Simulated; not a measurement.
**B2PLYP/STO-3G run of P2 (diphosphorus)**

Aim: the vertical ionisation energy of P2 (diphosphorus) at B2PLYP/STO-3G, from 2 runs. 

Program for the calculation: unnamed code.

36 further runs of the same task are left out: 13 that didn't finish, 23 set aside as unsound or not needed.

**Experimental background.**

From NIST CCCBDB, for the gas: vertical ionisation energy 10.62 eV.

The results are compared with them further down.

## Step 1: Starting point

The species is P2 (2 atoms), meant as a singlet with charge 0. As SMILES, `P#P`. Geometry: the measured bond length.

Bond lengths: P1–P2 1.893 Å.

## Step 2: The energy at B2PLYP/STO-3G

Contents of in.yaml:

```yaml
crystal:
  periodic: [false, false, false]
  atoms:
    - {symbol: P, position_ang: [0.000000, 0.000000, 0.000000]}
    - {symbol: P, position_ang: [0.000000, 0.000000, 1.893400]}
basis:
  gaussian: {orbitals: STO-3G}
hamiltonian: {xc: {name: B2PLYP}}
accuracy: high
correlation: {frozen_orbitals: {P: 5}}
```

Run with:

```
$ dft run in.yaml --threads 1 --pin off --max-ram 2610MiB --events-out events.jsonl --progress --plain --runs-dir runs
```

The program printed:

```text
Warning: RAYON_NUM_THREADS=1 ignored (pool sized by the plan → 1); use --threads N
Functional definition: B2PLYP
  name "B2PLYP"
  parameter a = 0.53
  parameter c = 0.27
  exchange = (1 - a)*b88_x + a*exact_x
  correlation = (1 - c)*lyp_c + c*(mp2_os + mp2_ss)
299 factors; integrals over basis functions are off by at most 6.0e-9 eV
mean field evaluation 1: about -18356.7002 eV, gradient 1.7e0 eV
mean field evaluation 2: about -18356.6883 eV, gradient 1.8e0 eV
mean field evaluation 4: about -18356.7013 eV, gradient 3.4e-3 eV
mean field evaluation 8: about -18356.7013 eV, gradient 9.2e-7 eV
mean field -18356.70133151 eV, -674.5963313138 hartree, gradient 1.0e-9 eV, S^2 0.000000; 0 other end points of the search recorded, 0 dependent functions left out; unrestricted orbitals would lower it
10 core orbitals not correlated: weight in the atoms' cores, before any rotation towards them, 0.999 or more for the frozen orbitals, at most 0.000 for the correlated occupied ones
reference -18356.70134477 eV, -674.5963318013 hartree; 5, 5 occupied and 3, 3 virtual orbitals, 299 factors
second order -5.85173015 eV of doubles, -0.00000000 eV of singles
Total energy: -18358.28131191 eV, -674.6543945228 hartree
```

Run time: 0.71 s. Hardware: 1 thread of Arm Neoverse V2, shared host.

## Step 3: The doublet cation

Contents of in.yaml:

```yaml
basis:
  gaussian:
    orbitals: STO-3G
crystal:
  periodic: [false, false, false]
  atoms:
    - symbol: P
      position_ang: [0.000000, 0.000000, 0.000000]
    - symbol: P
      position_ang: [0.000000, 0.000000, 1.893400]
total_charge: 1
magnetization:
  spin_polarized: true
  initial_magnetization: 1
hamiltonian:
  xc: {name: B2PLYP}
correlation:
  frozen_orbitals: {P: 5}
accuracy: high
```

Run with:

```
$ dft run in.yaml --threads 1 --pin off --max-ram 2610MiB --events-out events.jsonl --progress --plain --runs-dir runs
```

The program printed, cut to the lines that bear on the results:

```text
Warning: RAYON_NUM_THREADS=1 ignored (pool sized by the plan → 1); use --threads N
Functional definition: B2PLYP
  name "B2PLYP"
[...]
299 factors; integrals over basis functions are off by at most 6.0e-9 eV
[...]
mean field -18349.93881600 eV, -674.3478134527 hartree, gradient 2.0e-8 eV, S^2 0.750300; 4 other end points of the search recorded, 0 dependent functions left out
10 core orbitals not correlated: weight in the atoms' cores, before any rotation towards them, 0.999 or more for the frozen orbitals, at most 0.000 for the correlated occupied ones
reference -18349.93882915 eV, -674.3478139361 hartree; 5, 4 occupied and 3, 4 virtual orbitals, 299 factors
second order -3.93921061 eV of doubles, -0.00000000 eV of singles
Total energy: -18351.00241602 eV, -674.3869000325 hartree
```

It took 1.7 s on 1 thread of Arm Neoverse V2, shared host; peak memory 0.11 GiB.

## Step 4: Results

At B2PLYP/STO-3G, 10 core orbitals frozen:

| quantity | value |
| --- | --- |
| singlet P2: total energy | -674.65439 Eh |
| doublet cation: total energy | -674.38690 Eh |
| doublet cation: ⟨S²⟩ | 0.750 |
| vertical ionisation energy (to the doublet cation) | 7.279 eV |

In words: The vertical ionisation energy comes to 7.28 eV (168 kcal/mol). The measured vertical value is 10.62 eV (NIST CCCBDB): this level is 3.34 eV (31 %) too low. In a minimal basis such a difference can be off by several eV, whatever the method. The restricted solution (singlet P2) is unstable to spin breaking: an unrestricted one lies lower.
